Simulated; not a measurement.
# SiCl (quartet): PBE, BLYP, r2SCAN, B97M-V, PBE0, B3LYP over vertical spin and charge gaps, def2-QZVPP

Aim: run SiCl (quartet) with these functionals over vertical spin and charge gaps, and hold them against the top wave-function level at the same points.

Program: an electronic-structure code, Gaussian basis. Level of theory: def2-QZVPP, all electrons in the functionals. These are calculated values, not measurements.

The runs, in order: PBE, BLYP, r2SCAN, B97M-V, PBE0, B3LYP, at charge 0, quartet; charge 0, doublet; charge 0, sextet; charge 1, triplet; charge 1, quintet.

### 1 The geometry

The geometry is a PBE0/def2-TZVP stationary point (not a proven minimum).

2 atoms, charge 0, spin multiplicity 4.

Atoms are counted from 1 here; the program's logs count them from 0.

Bond lengths: Si1–Cl2 2.058 Å.

Geometry (Å):

```xyz
2
ClSi
Si    0.0000    0.0000    0.0000
Cl    0.0000    0.0000    2.0579
```

No dispersion term is added; B97M-V holds VV10 nonlocal correlation. B3LYP takes the VWN-RPA correlation.

The geometry shown and the zero of energy belong to the point charge 0, quartet. The yardstick, UCCSD(T), and other wave-function levels (R restricted, U unrestricted, valence and pair active spaces) come from earlier runs.

### 2 PBE, charge 0, quartet

File in.yaml:

```yaml
crystal:
  periodic: [false, false, false]
  atoms:
    - {symbol: Si, position_ang: [0.000000, 0.000000, 0.000000]}
    - {symbol: Cl, position_ang: [0.000000, 0.000000, 2.057900]}
basis:
  gaussian: {orbitals: "def2-QZVPP.json"}
magnetization: {spin_polarized: true, initial_magnetization: 3}
hamiltonian: {xc: {name: PBE}}
output: {orbitals: {seedname: orbitals}}
```

Run with:

```sh
$ dft run in.yaml --threads 1 --pin off --events-out ev --progress --plain --max-ram 2393MiB
```

Standard output, cut to the lines that bear on the results:

```text
Functional definition: PBE
  name "PBE"
  cite "Perdew, Burke & Ernzerhof, Phys. Rev. Lett. 77, 3865 (1996) doi:10.1103/PhysRevLett.77.3865"
  parent pbe
[...]
683 factors; their error is unknown
[...]
mean field -20388.53204049 eV, -749.2647326447 hartree, gradient 5.9e-5 eV, S^2 3.751584; 3 other end points of the search recorded, 0 dependent functions left out
reference -20388.53207462 eV, -749.2647338990 hartree; 17, 14 occupied and 123, 126 virtual orbitals, 683 factors
Total energy: -20388.53207462 eV, -749.2647338990 hartree
```

Wall time 4.5 s (1 thread of Arm Neoverse V2, shared host).

From the report: ⟨S²⟩ of the determinant 3.752 (pure quartet: 3.75).

### 3 PBE, charge 0, doublet

in.yaml: that of step 2 with these lines changed.

```diff
@@ -7,3 +7,3 @@
   gaussian: {orbitals: "def2-QZVPP.json"}
-magnetization: {spin_polarized: true, initial_magnetization: 3}
+magnetization: {spin_polarized: true, initial_magnetization: 1}
 hamiltonian: {xc: {name: PBE}}
```

The command is unchanged.

Standard output, cut to the lines that bear on the results:

```text
Functional definition: PBE
  name "PBE"
  cite "Perdew, Burke & Ernzerhof, Phys. Rev. Lett. 77, 3865 (1996) doi:10.1103/PhysRevLett.77.3865"
  parent pbe
[...]
683 factors; their error is unknown
[...]
mean field -20391.54809713 eV, -749.3755706817 hartree, gradient 4.5e-5 eV, S^2 0.755411; 1 other end points of the search recorded, 0 dependent functions left out
reference -20391.54812929 eV, -749.3755718636 hartree; 16, 15 occupied and 124, 125 virtual orbitals, 683 factors
Total energy: -20391.54812929 eV, -749.3755718636 hartree
```

Wall time 3.7 s (1 thread of Arm Neoverse V2, shared host).

From the report: ⟨S²⟩ of the determinant 0.755 (pure doublet: 0.75).

From charge 0, quartet: -3.016 eV.

### 4 PBE, charge 0, sextet

in.yaml: that of step 3 with these lines changed.

```diff
@@ -7,3 +7,3 @@
   gaussian: {orbitals: "def2-QZVPP.json"}
-magnetization: {spin_polarized: true, initial_magnetization: 1}
+magnetization: {spin_polarized: true, initial_magnetization: 5}
 hamiltonian: {xc: {name: PBE}}
```

Same command.

Standard output, cut to the lines that bear on the results:

```text
Functional definition: PBE
  name "PBE"
  cite "Perdew, Burke & Ernzerhof, Phys. Rev. Lett. 77, 3865 (1996) doi:10.1103/PhysRevLett.77.3865"
  parent pbe
[...]
683 factors; their error is unknown
[...]
mean field -20381.02870130 eV, -748.9889900155 hartree, gradient 4.0e-5 eV, S^2 8.753332; 1 other end points of the search recorded, 0 dependent functions left out
reference -20381.02873260 eV, -748.9889911657 hartree; 18, 13 occupied and 122, 127 virtual orbitals, 683 factors
Total energy: -20381.02873260 eV, -748.9889911657 hartree
```

Wall time 3.5 s (1 thread of Arm Neoverse V2, shared host).

From the report: ⟨S²⟩ of the determinant 8.753 (pure sextet: 8.75).

From charge 0, quartet: +7.503 eV.

### 5 PBE, charge 1, triplet

in.yaml: that of step 4 with these lines changed.

```diff
@@ -7,3 +7,4 @@
   gaussian: {orbitals: "def2-QZVPP.json"}
-magnetization: {spin_polarized: true, initial_magnetization: 5}
+total_charge: 1
+magnetization: {spin_polarized: true, initial_magnetization: 2}
 hamiltonian: {xc: {name: PBE}}
```

Same command.

Standard output, cut to the lines that bear on the results:

```text
Functional definition: PBE
  name "PBE"
  cite "Perdew, Burke & Ernzerhof, Phys. Rev. Lett. 77, 3865 (1996) doi:10.1103/PhysRevLett.77.3865"
  parent pbe
[...]
683 factors; their error is unknown
[...]
mean field -20380.49939685 eV, -748.9695384355 hartree, gradient 1.8e-5 eV, S^2 2.004762; 10 other end points of the search recorded, 0 dependent functions left out
reference -20380.49943550 eV, -748.9695398558 hartree; 16, 14 occupied and 124, 126 virtual orbitals, 683 factors
Total energy: -20380.49943550 eV, -748.9695398558 hartree
```

It took 13 s on 1 thread of Arm Neoverse V2, shared host.

From the report: ⟨S²⟩ of the determinant 2.005 (pure triplet: 2.00).

From charge 0, quartet: +8.033 eV.

### 6 PBE, charge 1, quintet

in.yaml: that of step 5 with these lines changed.

```diff
@@ -8,3 +8,3 @@
 total_charge: 1
-magnetization: {spin_polarized: true, initial_magnetization: 2}
+magnetization: {spin_polarized: true, initial_magnetization: 4}
 hamiltonian: {xc: {name: PBE}}
```

The command is unchanged.

Standard output, cut to the lines that bear on the results:

```text
Functional definition: PBE
  name "PBE"
  cite "Perdew, Burke & Ernzerhof, Phys. Rev. Lett. 77, 3865 (1996) doi:10.1103/PhysRevLett.77.3865"
  parent pbe
[...]
683 factors; their error is unknown
[...]
mean field -20375.93861978 eV, -748.8019329696 hartree, gradient 2.1e-5 eV, S^2 6.003606; 1 other end points of the search recorded, 0 dependent functions left out
reference -20375.93866033 eV, -748.8019344597 hartree; 17, 13 occupied and 123, 127 virtual orbitals, 683 factors
Total energy: -20375.93866033 eV, -748.8019344597 hartree
```

Wall time 3.4 s (1 thread of Arm Neoverse V2, shared host).

From the report: ⟨S²⟩ of the determinant 6.004 (pure quintet: 6.00).

From charge 0, quartet: +12.593 eV.

### 7 BLYP, charge 0, quartet

File in.yaml:

```yaml
crystal:
  periodic: [false, false, false]
  atoms:
    - {symbol: Si, position_ang: [0.000000, 0.000000, 0.000000]}
    - {symbol: Cl, position_ang: [0.000000, 0.000000, 2.057900]}
basis:
  gaussian: {orbitals: "def2-QZVPP.json"}
magnetization: {spin_polarized: true, initial_magnetization: 3}
hamiltonian: {xc: {name: BLYP}}
```

Launched as before.

Standard output, cut to the lines that bear on the results:

```text
Functional definition: BLYP
  name "BLYP"
  cite "Becke, Phys. Rev. A 38, 3098 (1988) doi:10.1103/PhysRevA.38.3098"
  cite "Lee, Yang & Parr, Phys. Rev. B 37, 785 (1988) doi:10.1103/PhysRevB.37.785"
[...]
683 factors; their error is unknown
[...]
mean field -20397.51578288 eV, -749.5948790882 hartree, gradient 1.6e-5 eV, S^2 3.751673; 3 other end points of the search recorded, 0 dependent functions left out
reference -20397.51602147 eV, -749.5948878560 hartree; 17, 14 occupied and 123, 126 virtual orbitals, 683 factors
Total energy: -20397.51602147 eV, -749.5948878560 hartree
```

It took 4.9 s on 1 thread of Arm Neoverse V2, shared host.

From the report: ⟨S²⟩ of the determinant 3.752 (pure quartet: 3.75).

### 8 BLYP, charge 0, doublet

in.yaml: that of step 7 with these lines changed.

```diff
@@ -7,3 +7,3 @@
   gaussian: {orbitals: "def2-QZVPP.json"}
-magnetization: {spin_polarized: true, initial_magnetization: 3}
+magnetization: {spin_polarized: true, initial_magnetization: 1}
 hamiltonian: {xc: {name: BLYP}}
```

The command is unchanged.

Standard output, cut to the lines that bear on the results:

```text
Functional definition: BLYP
  name "BLYP"
  cite "Becke, Phys. Rev. A 38, 3098 (1988) doi:10.1103/PhysRevA.38.3098"
  cite "Lee, Yang & Parr, Phys. Rev. B 37, 785 (1988) doi:10.1103/PhysRevB.37.785"
[...]
683 factors; their error is unknown
[...]
mean field -20400.82405863 eV, -749.7164559793 hartree, gradient 2.8e-5 eV, S^2 0.754059; 1 other end points of the search recorded, 0 dependent functions left out
reference -20400.82429659 eV, -749.7164647244 hartree; 16, 15 occupied and 124, 125 virtual orbitals, 683 factors
Total energy: -20400.82429659 eV, -749.7164647244 hartree
```

Run time: 3.7 s. Hardware: 1 thread of Arm Neoverse V2, shared host.

From the report: ⟨S²⟩ of the determinant 0.754 (pure doublet: 0.75).

From charge 0, quartet: -3.308 eV.

### 9 BLYP, charge 0, sextet

in.yaml: that of step 8 with these lines changed.

```diff
@@ -7,3 +7,3 @@
   gaussian: {orbitals: "def2-QZVPP.json"}
-magnetization: {spin_polarized: true, initial_magnetization: 1}
+magnetization: {spin_polarized: true, initial_magnetization: 5}
 hamiltonian: {xc: {name: BLYP}}
```

Launched as before.

Standard output, cut to the lines that bear on the results:

```text
Functional definition: BLYP
  name "BLYP"
  cite "Becke, Phys. Rev. A 38, 3098 (1988) doi:10.1103/PhysRevA.38.3098"
  cite "Lee, Yang & Parr, Phys. Rev. B 37, 785 (1988) doi:10.1103/PhysRevB.37.785"
[...]
683 factors; their error is unknown
[...]
mean field -20389.82488440 eV, -749.3122437820 hartree, gradient 2.6e-5 eV, S^2 8.752812; 1 other end points of the search recorded, 0 dependent functions left out
reference -20389.82510519 eV, -749.3122518960 hartree; 18, 13 occupied and 122, 127 virtual orbitals, 683 factors
Total energy: -20389.82510519 eV, -749.3122518960 hartree
```

Run time: 3.7 s. Hardware: 1 thread of Arm Neoverse V2, shared host.

From the report: ⟨S²⟩ of the determinant 8.753 (pure sextet: 8.75).

From charge 0, quartet: +7.691 eV.

### 10 BLYP, charge 1, triplet

in.yaml: that of step 9 with these lines changed.

```diff
@@ -7,3 +7,4 @@
   gaussian: {orbitals: "def2-QZVPP.json"}
-magnetization: {spin_polarized: true, initial_magnetization: 5}
+total_charge: 1
+magnetization: {spin_polarized: true, initial_magnetization: 2}
 hamiltonian: {xc: {name: BLYP}}
```

Same command.

Standard output, cut to the lines that bear on the results:

```text
Functional definition: BLYP
  name "BLYP"
  cite "Becke, Phys. Rev. A 38, 3098 (1988) doi:10.1103/PhysRevA.38.3098"
  cite "Lee, Yang & Parr, Phys. Rev. B 37, 785 (1988) doi:10.1103/PhysRevB.37.785"
[...]
683 factors; their error is unknown
[...]
mean field -20389.81743460 eV, -749.3119700069 hartree, gradient 1.8e-5 eV, S^2 2.003360; 10 other end points of the search recorded, 0 dependent functions left out
reference -20389.81769629 eV, -749.3119796237 hartree; 16, 14 occupied and 124, 126 virtual orbitals, 683 factors
Total energy: -20389.81769629 eV, -749.3119796237 hartree
```

It took 14 s on 1 thread of Arm Neoverse V2, shared host; peak memory 0.25 GiB.

From the report: ⟨S²⟩ of the determinant 2.003 (pure triplet: 2.00).

From charge 0, quartet: +7.698 eV.

### 11 BLYP, charge 1, quintet

in.yaml: that of step 10 with these lines changed.

```diff
@@ -8,3 +8,3 @@
 total_charge: 1
-magnetization: {spin_polarized: true, initial_magnetization: 2}
+magnetization: {spin_polarized: true, initial_magnetization: 4}
 hamiltonian: {xc: {name: BLYP}}
```

The command is unchanged.

Standard output, cut to the lines that bear on the results:

```text
Functional definition: BLYP
  name "BLYP"
  cite "Becke, Phys. Rev. A 38, 3098 (1988) doi:10.1103/PhysRevA.38.3098"
  cite "Lee, Yang & Parr, Phys. Rev. B 37, 785 (1988) doi:10.1103/PhysRevB.37.785"
[...]
683 factors; their error is unknown
[...]
mean field -20385.03273465 eV, -749.1361355268 hartree, gradient 1.7e-5 eV, S^2 6.003016; 1 other end points of the search recorded, 0 dependent functions left out
reference -20385.03299166 eV, -749.1361449720 hartree; 17, 13 occupied and 123, 127 virtual orbitals, 683 factors
Total energy: -20385.03299166 eV, -749.1361449720 hartree
```

It took 3.6 s on 1 thread of Arm Neoverse V2, shared host.

From the report: ⟨S²⟩ of the determinant 6.003 (pure quintet: 6.00).

From charge 0, quartet: +12.483 eV.

### 12 r2SCAN, charge 0, quartet

File in.yaml:

```yaml
crystal:
  periodic: [false, false, false]
  atoms:
    - {symbol: Si, position_ang: [0.000000, 0.000000, 0.000000]}
    - {symbol: Cl, position_ang: [0.000000, 0.000000, 2.057900]}
basis:
  gaussian: {orbitals: "def2-QZVPP.json"}
magnetization: {spin_polarized: true, initial_magnetization: 3}
hamiltonian: {xc: {name: r2SCAN}}
```

The command is unchanged.

Standard output, cut to the lines that bear on the results:

```text
Functional definition: r2SCAN
  name "r2SCAN"
  cite "Furness, Kaplan, Ning, Perdew & Sun, J. Phys. Chem. Lett. 11, 8208 (2020) doi:10.1021/acs.jpclett.0c02405"
  cite "Furness, Kaplan, Ning, Perdew & Sun, J. Phys. Chem. Lett. 11, 9248 (2020) doi:10.1021/acs.jpclett.0c03077"
  parent r2scan
[...]
683 factors; their error is unknown
[...]
mean field -20396.23606359 eV, -749.5478502716 hartree, gradient 2.6e-5 eV, S^2 3.753279; 0 other end points of the search recorded, 0 dependent functions left out
reference -20396.23607812 eV, -749.5478508056 hartree; 17, 14 occupied and 123, 126 virtual orbitals, 683 factors
Total energy: -20396.23607812 eV, -749.5478508056 hartree
```

Wall time 6.5 s (1 thread of Arm Neoverse V2, shared host).

From the report: ⟨S²⟩ of the determinant 3.753 (pure quartet: 3.75).

### 13 r2SCAN, charge 0, doublet

in.yaml: that of step 12 with these lines changed.

```diff
@@ -7,3 +7,3 @@
   gaussian: {orbitals: "def2-QZVPP.json"}
-magnetization: {spin_polarized: true, initial_magnetization: 3}
+magnetization: {spin_polarized: true, initial_magnetization: 1}
 hamiltonian: {xc: {name: r2SCAN}}
```

Same command.

Standard output, cut to the lines that bear on the results:

```text
Functional definition: r2SCAN
  name "r2SCAN"
  cite "Furness, Kaplan, Ning, Perdew & Sun, J. Phys. Chem. Lett. 11, 8208 (2020) doi:10.1021/acs.jpclett.0c02405"
  cite "Furness, Kaplan, Ning, Perdew & Sun, J. Phys. Chem. Lett. 11, 9248 (2020) doi:10.1021/acs.jpclett.0c03077"
  parent r2scan
[...]
683 factors; their error is unknown
[...]
mean field -20398.94371472 eV, -749.6473546153 hartree, gradient 6.8e-5 eV, S^2 0.761782; 1 other end points of the search recorded, 0 dependent functions left out
reference -20398.94372839 eV, -749.6473551175 hartree; 16, 15 occupied and 124, 125 virtual orbitals, 683 factors
Total energy: -20398.94372839 eV, -749.6473551175 hartree
```

It took 9 s on 1 thread of Arm Neoverse V2, shared host.

From the report: ⟨S²⟩ of the determinant 0.762 (pure doublet: 0.75).

From charge 0, quartet: -2.708 eV.

### 14 r2SCAN, charge 0, sextet

in.yaml: that of step 13 with these lines changed.

```diff
@@ -7,3 +7,3 @@
   gaussian: {orbitals: "def2-QZVPP.json"}
-magnetization: {spin_polarized: true, initial_magnetization: 1}
+magnetization: {spin_polarized: true, initial_magnetization: 5}
 hamiltonian: {xc: {name: r2SCAN}}
```

Launched as before.

Standard output, cut to the lines that bear on the results:

```text
Functional definition: r2SCAN
  name "r2SCAN"
  cite "Furness, Kaplan, Ning, Perdew & Sun, J. Phys. Chem. Lett. 11, 8208 (2020) doi:10.1021/acs.jpclett.0c02405"
  cite "Furness, Kaplan, Ning, Perdew & Sun, J. Phys. Chem. Lett. 11, 9248 (2020) doi:10.1021/acs.jpclett.0c03077"
  parent r2scan
[...]
683 factors; their error is unknown
[...]
mean field -20388.80285629 eV, -749.2746849418 hartree, gradient 4.1e-5 eV, S^2 8.757133; 2 other end points of the search recorded, 0 dependent functions left out
reference -20388.80286947 eV, -749.2746854260 hartree; 18, 13 occupied and 122, 127 virtual orbitals, 683 factors
Total energy: -20388.80286947 eV, -749.2746854260 hartree
```

Run time: 12 s. Hardware: 1 thread of Arm Neoverse V2, shared host.

From the report: ⟨S²⟩ of the determinant 8.757 (pure sextet: 8.75).

From charge 0, quartet: +7.433 eV.

### 15 r2SCAN, charge 1, triplet

in.yaml: that of step 14 with these lines changed.

```diff
@@ -7,3 +7,4 @@
   gaussian: {orbitals: "def2-QZVPP.json"}
-magnetization: {spin_polarized: true, initial_magnetization: 5}
+total_charge: 1
+magnetization: {spin_polarized: true, initial_magnetization: 2}
 hamiltonian: {xc: {name: r2SCAN}}
```

Same command.

Standard output, cut to the lines that bear on the results:

```text
Functional definition: r2SCAN
  name "r2SCAN"
  cite "Furness, Kaplan, Ning, Perdew & Sun, J. Phys. Chem. Lett. 11, 8208 (2020) doi:10.1021/acs.jpclett.0c02405"
  cite "Furness, Kaplan, Ning, Perdew & Sun, J. Phys. Chem. Lett. 11, 9248 (2020) doi:10.1021/acs.jpclett.0c03077"
  parent r2scan
[...]
683 factors; their error is unknown
[...]
mean field -20387.96160546 eV, -749.2437695438 hartree, gradient 5.7e-5 eV, S^2 2.007153; 8 other end points of the search recorded, 0 dependent functions left out
reference -20387.96162003 eV, -749.2437700792 hartree; 16, 14 occupied and 124, 126 virtual orbitals, 683 factors
Total energy: -20387.96162003 eV, -749.2437700792 hartree
```

It took 28 s on 1 thread of Arm Neoverse V2, shared host; peak memory 0.29 GiB.

From the report: ⟨S²⟩ of the determinant 2.007 (pure triplet: 2.00).

From charge 0, quartet: +8.274 eV.

### 16 r2SCAN, charge 1, quintet

in.yaml: that of step 15 with these lines changed.

```diff
@@ -8,3 +8,3 @@
 total_charge: 1
-magnetization: {spin_polarized: true, initial_magnetization: 2}
+magnetization: {spin_polarized: true, initial_magnetization: 4}
 hamiltonian: {xc: {name: r2SCAN}}
```

The command is unchanged.

Standard output, cut to the lines that bear on the results:

```text
Functional definition: r2SCAN
  name "r2SCAN"
  cite "Furness, Kaplan, Ning, Perdew & Sun, J. Phys. Chem. Lett. 11, 8208 (2020) doi:10.1021/acs.jpclett.0c02405"
  cite "Furness, Kaplan, Ning, Perdew & Sun, J. Phys. Chem. Lett. 11, 9248 (2020) doi:10.1021/acs.jpclett.0c03077"
  parent r2scan
[...]
683 factors; their error is unknown
[...]
mean field -20383.72345784 eV, -749.0880204917 hartree, gradient 3.2e-5 eV, S^2 6.007401; 2 other end points of the search recorded, 0 dependent functions left out
reference -20383.72347382 eV, -749.0880210788 hartree; 17, 13 occupied and 123, 127 virtual orbitals, 683 factors
Total energy: -20383.72347382 eV, -749.0880210788 hartree
```

It took 12 s on 1 thread of Arm Neoverse V2, shared host.

From the report: ⟨S²⟩ of the determinant 6.007 (pure quintet: 6.00).

From charge 0, quartet: +12.513 eV.

### 17 B97M-V, charge 0, quartet

File in.yaml:

```yaml
crystal:
  periodic: [false, false, false]
  atoms:
    - {symbol: Si, position_ang: [0.000000, 0.000000, 0.000000]}
    - {symbol: Cl, position_ang: [0.000000, 0.000000, 2.057900]}
basis:
  gaussian: {orbitals: "def2-QZVPP.json"}
magnetization: {spin_polarized: true, initial_magnetization: 3}
hamiltonian: {xc: {name: B97M-V}}
```

Same command.

Standard output, cut to the lines that bear on the results:

```text
Functional definition: B97M-V
  name "B97M-V"
  cite "Mardirossian & Head-Gordon, J. Chem. Phys. 142, 074111 (2015) doi:10.1063/1.4907719"
  cite "Becke, J. Chem. Phys. 107, 8554 (1997) doi:10.1063/1.475007"
  cite "Vydrov & Van Voorhis, J. Chem. Phys. 133, 244103 (2010) doi:10.1063/1.3521275"
  # Of w^i u^j: cxij and so on, Table III.
[...]
  gx(w, u) = cx00 + cx01*u + cx02*u^2 + (cx10 + cx11*u)*w
[...]
  gos(w, u) = cos00 + cos01*u + cos03*u^3 + cos10*w + cos32*w^3*u^2
[...]
      + integral(e_c_pw_mod_opposite_spin*gos(b97_w_opposite, b97_u_opposite)) + vv10(b, c)
683 factors; their error is unknown
[...]
mean field -20392.04808130 eV, -749.3939447611 hartree, gradient 7.1e-6 eV, S^2 3.752773; 3 other end points of the search recorded, 0 dependent functions left out
reference -20392.04812913 eV, -749.3939465190 hartree; 17, 14 occupied and 123, 126 virtual orbitals, 683 factors
Total energy: -20392.04812913 eV, -749.3939465190 hartree
```

Wall time 18 s (1 thread of Arm Neoverse V2, shared host); peak memory 0.3 GiB.

From the report: ⟨S²⟩ of the determinant 3.753 (pure quartet: 3.75).

### 18 B97M-V, charge 0, doublet

in.yaml: that of step 17 with these lines changed.

```diff
@@ -7,3 +7,3 @@
   gaussian: {orbitals: "def2-QZVPP.json"}
-magnetization: {spin_polarized: true, initial_magnetization: 3}
+magnetization: {spin_polarized: true, initial_magnetization: 1}
 hamiltonian: {xc: {name: B97M-V}}
```

The command is unchanged.

Standard output, cut to the lines that bear on the results:

```text
Functional definition: B97M-V
  name "B97M-V"
  cite "Mardirossian & Head-Gordon, J. Chem. Phys. 142, 074111 (2015) doi:10.1063/1.4907719"
  cite "Becke, J. Chem. Phys. 107, 8554 (1997) doi:10.1063/1.475007"
  cite "Vydrov & Van Voorhis, J. Chem. Phys. 133, 244103 (2010) doi:10.1063/1.3521275"
  # Of w^i u^j: cxij and so on, Table III.
[...]
  gx(w, u) = cx00 + cx01*u + cx02*u^2 + (cx10 + cx11*u)*w
[...]
  gos(w, u) = cos00 + cos01*u + cos03*u^3 + cos10*w + cos32*w^3*u^2
[...]
      + integral(e_c_pw_mod_opposite_spin*gos(b97_w_opposite, b97_u_opposite)) + vv10(b, c)
683 factors; their error is unknown
[...]
mean field -20395.16625127 eV, -749.5085353938 hartree, gradient 4.0e-5 eV, S^2 0.755605; 1 other end points of the search recorded, 0 dependent functions left out
reference -20395.16629771 eV, -749.5085371006 hartree; 16, 15 occupied and 124, 125 virtual orbitals, 683 factors
Total energy: -20395.16629771 eV, -749.5085371006 hartree
```

Wall time 13 s (1 thread of Arm Neoverse V2, shared host); peak memory 0.27 GiB.

From the report: ⟨S²⟩ of the determinant 0.756 (pure doublet: 0.75).

From charge 0, quartet: -3.118 eV.

[end of part 1 of 2]
